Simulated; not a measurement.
**B₂H₂ (triplet): B2PLYP, RPA-PBE over vertical spin and charge gaps, cc-pVTZ**

Aim: run B₂H₂ (triplet) with these functionals over vertical spin and charge gaps, and hold them against the top wave-function level at the same points.

Program: an electronic-structure code, Gaussian basis. Level of theory: cc-pVTZ, all electrons in the functionals, frozen cores in the correlation of double hybrids and RPA. These are calculated values, not measurements.

Plan: B2PLYP, RPA-PBE, at charge 0, triplet; charge 0, singlet; charge 0, quintet; charge 1, doublet; charge 1, quartet.

7 further runs of the same task are left out: 3 for a known fault of the program, 4 set aside as unsound or not needed.

## Step 1: The geometry

The geometry is a PBE0/def2-TZVP stationary point (not a proven minimum).

4 atoms, charge 0, spin multiplicity 3.

Atoms are counted from 1 here; the program's logs count them from 0.

Bond lengths: B1–B2 1.585 Å, B1–H3 1.197 Å, B1–H4 1.197 Å. Angles: B2–B1–H3 118.9°, B2–B1–H4 118.9°, H3–B1–H4 122.2°.

No dispersion term is added.

The geometry shown and the zero of energy belong to the point charge 0, triplet. The yardstick, UCCSDT(Q), and other wave-function levels (R restricted, U unrestricted, valence and pair active spaces) come from earlier runs.

## Step 2: B2PLYP, charge 0, triplet

The input, in.yaml:

```yaml
crystal:
  periodic: [false, false, false]
  atoms:
    - {symbol: B, position_ang: [0.000000, 0.000000, 0.675628]}
    - {symbol: B, position_ang: [0.000000, 0.000000, -0.909454]}
    - {symbol: H, position_ang: [0.000000, 1.047868, 1.253990]}
    - {symbol: H, position_ang: [0.000000, -1.047868, 1.253990]}
basis:
  gaussian: {orbitals: cc-pVTZ}
magnetization: {spin_polarized: true, initial_magnetization: 2}
hamiltonian: {xc: {name: B2PLYP}}
correlation: {electrons: outside_noble_gas}
```

On the command line:

```bash
dft run in.yaml --threads 2 --pin off --events-out ev --progress --plain --max-ram 24576MiB --backend cuda --devices 0, --max-vram 18GiB
```

The log of the run:

```text
Functional definition: B2PLYP
  name "B2PLYP"
  cite "Grimme, J. Chem. Phys. 124, 034108 (2006) doi:10.1063/1.2148954"
  cite "Becke, Phys. Rev. A 38, 3098 (1988) doi:10.1103/PhysRevA.38.3098"
  cite "Lee, Yang & Parr, Phys. Rev. B 37, 785 (1988) doi:10.1103/PhysRevB.37.785"
  parameter a = 0.53
  parameter c = 0.27
  exchange = (1 - a)*b88_x + a*exact_x
  correlation = (1 - c)*lyp_c + c*(mp2_os + mp2_ss)
506 factors; integrals over basis functions are off by at most 9.9e-4 eV
mean field evaluation 1: about -1375.5963 eV, gradient 1.6e1 eV
mean field evaluation 2: about -1375.5968 eV, gradient 1.6e1 eV
mean field evaluation 4: about -1377.4660 eV, gradient 1.4e0 eV
mean field evaluation 8: about -1377.5365 eV, gradient 1.1e-1 eV
mean field evaluation 16: about -1377.5368 eV, gradient 8.5e-6 eV
mean field -1377.53683678 eV, -50.6235450237 hartree, gradient 8.5e-6 eV, S^2 2.003990; 0 other end points of the search recorded, 0 dependent functions left out
2 core orbitals not correlated: weight in the atoms' cores, before any rotation towards them, 1.000 or more for the frozen orbitals, at most 0.000 for the correlated occupied ones
reference -1377.53696460 eV, -50.6235497210 hartree; 5, 3 occupied and 81, 83 virtual orbitals, 506 factors
second order -5.16312881 eV of doubles, -0.00000000 eV of singles
Total energy: -1378.93100938 eV, -50.6747799217 hartree
```

Run time: 25 s. Hardware: 1 × H100 (card shared with other runs) with 2 threads of AMD EPYC 7R13, shared host; peak host memory 0.76 GiB.

From the report: ⟨S²⟩ of the determinant 2.004 (pure triplet: 2.00).

## Step 3: B2PLYP, charge 0, singlet

Edit in.yaml of step 2 so:

```diff
@@ -9,3 +9,3 @@
   gaussian: {orbitals: cc-pVTZ}
-magnetization: {spin_polarized: true, initial_magnetization: 2}
+magnetization: {spin_polarized: true, initial_magnetization: 0}
 hamiltonian: {xc: {name: B2PLYP}}
```

On the command line:

```bash
dft run in.yaml --threads 1 --pin off --events-out ev --progress --plain --max-ram 4096MiB --backend cpu
```

The log of the run:

```text
Functional definition: B2PLYP
  name "B2PLYP"
  cite "Grimme, J. Chem. Phys. 124, 034108 (2006) doi:10.1063/1.2148954"
  cite "Becke, Phys. Rev. A 38, 3098 (1988) doi:10.1103/PhysRevA.38.3098"
  cite "Lee, Yang & Parr, Phys. Rev. B 37, 785 (1988) doi:10.1103/PhysRevB.37.785"
  parameter a = 0.53
  parameter c = 0.27
  exchange = (1 - a)*b88_x + a*exact_x
  correlation = (1 - c)*lyp_c + c*(mp2_os + mp2_ss)
506 factors; integrals over basis functions are off by at most 9.9e-4 eV
mean field evaluation 1: about -1370.4660 eV, gradient 2.3e1 eV
mean field evaluation 2: about -1370.4682 eV, gradient 2.3e1 eV
mean field evaluation 4: about -1374.8059 eV, gradient 3.2e0 eV
mean field evaluation 8: about -1374.9324 eV, gradient 1.4e-1 eV
mean field evaluation 16: about -1374.9331 eV, gradient 2.6e-6 eV
mean field evaluation 32: about -1377.2471 eV, gradient 2.6e-4 eV
mean field evaluation 64: about -1377.2096 eV, gradient 1.0e-5 eV
mean field evaluation 96: about -1377.2446 eV, gradient 4.4e-2 eV
mean field evaluation 128: about -1377.2104 eV, gradient 5.3e-2 eV
mean field -1377.24712430 eV, -50.6128982864 hartree, gradient 2.8e-6 eV, S^2 0.934227; 15 other end points of the search recorded, 0 dependent functions left out
2 core orbitals not correlated: weight in the atoms' cores, before any rotation towards them, 1.000 or more for the frozen orbitals, at most 0.000 for the correlated occupied ones
reference -1377.24725054 eV, -50.6129029257 hartree; 4, 4 occupied and 82, 82 virtual orbitals, 506 factors
second order -5.08085711 eV of doubles, -0.00000000 eV of singles
Total energy: -1378.61908196 eV, -50.6633168006 hartree
```

Run time: 12 s. Hardware: 1 thread of AMD EPYC 7R13, shared host.

From the report: ⟨S²⟩ of the determinant 0.934 (pure singlet: 0.00). The determinant is far from a pure spin state, so its energy mixes those of several spin states (harmless only where they are near-degenerate, as at dissociation).

From charge 0, triplet: +30.1 kJ/mol.

## Step 4: B2PLYP, charge 0, quintet

Edit in.yaml of step 3 so:

```diff
@@ -9,3 +9,3 @@
   gaussian: {orbitals: cc-pVTZ}
-magnetization: {spin_polarized: true, initial_magnetization: 0}
+magnetization: {spin_polarized: true, initial_magnetization: 4}
 hamiltonian: {xc: {name: B2PLYP}}
```

On the command line:

```bash
dft run in.yaml --threads 2 --pin off --events-out ev --progress --plain --max-ram 24576MiB --backend cuda --devices 0, --max-vram 18GiB
```

The log of the run:

```text
Functional definition: B2PLYP
  name "B2PLYP"
  cite "Grimme, J. Chem. Phys. 124, 034108 (2006) doi:10.1063/1.2148954"
  cite "Becke, Phys. Rev. A 38, 3098 (1988) doi:10.1103/PhysRevA.38.3098"
  cite "Lee, Yang & Parr, Phys. Rev. B 37, 785 (1988) doi:10.1103/PhysRevB.37.785"
  parameter a = 0.53
  parameter c = 0.27
  exchange = (1 - a)*b88_x + a*exact_x
  correlation = (1 - c)*lyp_c + c*(mp2_os + mp2_ss)
506 factors; integrals over basis functions are off by at most 9.9e-4 eV
mean field evaluation 1: about -1370.6027 eV, gradient 1.2e1 eV
mean field evaluation 2: about -1370.6049 eV, gradient 1.2e1 eV
mean field evaluation 4: about -1371.7069 eV, gradient 1.1e0 eV
mean field evaluation 8: about -1371.7329 eV, gradient 3.6e-2 eV
mean field evaluation 16: about -1371.7329 eV, gradient 2.5e-5 eV
mean field evaluation 32: about -1371.6942 eV, gradient 6.3e0 eV
mean field -1372.54501634 eV, -50.4400990060 hartree, gradient 1.1e-6 eV, S^2 6.006077; 3 other end points of the search recorded, 0 dependent functions left out
2 core orbitals not correlated: weight in the atoms' cores, before any rotation towards them, 1.000 or more for the frozen orbitals, at most 0.000 for the correlated occupied ones
reference -1372.54514572 eV, -50.4401037607 hartree; 6, 2 occupied and 80, 84 virtual orbitals, 506 factors
second order -4.28015956 eV of doubles, -0.00000000 eV of singles
Total energy: -1373.70078880 eV, -50.4825728606 hartree
```

It took 19 s on 1 × H100 (card shared with other runs) with 2 threads of AMD EPYC 7R13, shared host; peak host memory 0.77 GiB.

From the report: ⟨S²⟩ of the determinant 6.006 (pure quintet: 6.00).

From charge 0, triplet: +504.6 kJ/mol.

## Step 5: B2PLYP, charge 1, doublet

Edit in.yaml of step 4 so:

```diff
@@ -9,3 +9,4 @@
   gaussian: {orbitals: cc-pVTZ}
-magnetization: {spin_polarized: true, initial_magnetization: 4}
+total_charge: 1
+magnetization: {spin_polarized: true, initial_magnetization: 1}
 hamiltonian: {xc: {name: B2PLYP}}
```

Same command.

The log of the run:

```text
Functional definition: B2PLYP
  name "B2PLYP"
  cite "Grimme, J. Chem. Phys. 124, 034108 (2006) doi:10.1063/1.2148954"
  cite "Becke, Phys. Rev. A 38, 3098 (1988) doi:10.1103/PhysRevA.38.3098"
  cite "Lee, Yang & Parr, Phys. Rev. B 37, 785 (1988) doi:10.1103/PhysRevB.37.785"
  parameter a = 0.53
  parameter c = 0.27
  exchange = (1 - a)*b88_x + a*exact_x
  correlation = (1 - c)*lyp_c + c*(mp2_os + mp2_ss)
506 factors; integrals over basis functions are off by at most 9.9e-4 eV
mean field evaluation 1: about -1361.3609 eV, gradient 2.6e1 eV
mean field evaluation 2: about -1361.3615 eV, gradient 2.6e1 eV
mean field evaluation 4: about -1366.7278 eV, gradient 4.5e0 eV
mean field evaluation 8: about -1367.0594 eV, gradient 3.1e-1 eV
mean field evaluation 16: about -1367.0710 eV, gradient 1.3e-3 eV
mean field evaluation 32: about -1368.5760 eV, gradient 2.8e-1 eV
mean field -1368.58206922 eV, -50.2944633855 hartree, gradient 1.3e-6 eV, S^2 0.753037; 3 other end points of the search recorded, 0 dependent functions left out
2 core orbitals not correlated: weight in the atoms' cores, before any rotation towards them, 1.000 or more for the frozen orbitals, at most 0.000 for the correlated occupied ones
reference -1368.58220040 eV, -50.2944682065 hartree; 4, 3 occupied and 82, 83 virtual orbitals, 506 factors
second order -4.31789865 eV of doubles, -0.00000000 eV of singles
Total energy: -1369.74803304 eV, -50.3373117656 hartree
```

Run time: 16 s. Hardware: 1 × H100 (card shared with other runs) with 2 threads of AMD EPYC 7R13, shared host; peak host memory 0.77 GiB.

From the report: ⟨S²⟩ of the determinant 0.753 (pure doublet: 0.75).

From charge 0, triplet: +886.0 kJ/mol.

## Step 6: B2PLYP, charge 1, quartet

Edit in.yaml of step 5 so:

```diff
@@ -10,3 +10,3 @@
 total_charge: 1
-magnetization: {spin_polarized: true, initial_magnetization: 1}
+magnetization: {spin_polarized: true, initial_magnetization: 3}
 hamiltonian: {xc: {name: B2PLYP}}
```

Same command.

The log of the run:

```text
Functional definition: B2PLYP
  name "B2PLYP"
  cite "Grimme, J. Chem. Phys. 124, 034108 (2006) doi:10.1063/1.2148954"
  cite "Becke, Phys. Rev. A 38, 3098 (1988) doi:10.1103/PhysRevA.38.3098"
  cite "Lee, Yang & Parr, Phys. Rev. B 37, 785 (1988) doi:10.1103/PhysRevB.37.785"
  parameter a = 0.53
  parameter c = 0.27
  exchange = (1 - a)*b88_x + a*exact_x
  correlation = (1 - c)*lyp_c + c*(mp2_os + mp2_ss)
506 factors; integrals over basis functions are off by at most 9.9e-4 eV
mean field evaluation 1: about -1363.2042 eV, gradient 1.6e1 eV
mean field evaluation 2: about -1363.2052 eV, gradient 1.6e1 eV
mean field evaluation 4: about -1365.0384 eV, gradient 1.3e0 eV
mean field evaluation 8: about -1365.0683 eV, gradient 6.7e-2 eV
mean field evaluation 16: about -1365.0684 eV, gradient 8.9e-6 eV
mean field evaluation 32: about -1365.0683 eV, gradient 9.7e-2 eV
mean field -1365.06841304 eV, -50.1653389028 hartree, gradient 8.9e-6 eV, S^2 3.763052; 2 other end points of the search recorded, 0 dependent functions left out
2 core orbitals not correlated: weight in the atoms' cores, before any rotation towards them, 1.000 or more for the frozen orbitals, at most 0.000 for the correlated occupied ones
reference -1365.06854126 eV, -50.1653436145 hartree; 5, 2 occupied and 81, 84 virtual orbitals, 506 factors
second order -4.18375848 eV of doubles, -0.00000000 eV of singles
Total energy: -1366.19815605 eV, -50.2068561924 hartree
```

Wall time 20 s (1 × H100 (card shared with other runs) with 2 threads of AMD EPYC 7R13, shared host); peak host memory 0.77 GiB.

From the report: ⟨S²⟩ of the determinant 3.763 (pure quartet: 3.75).

From charge 0, triplet: +1228.5 kJ/mol.

(Part 1 of 2 ends here.)
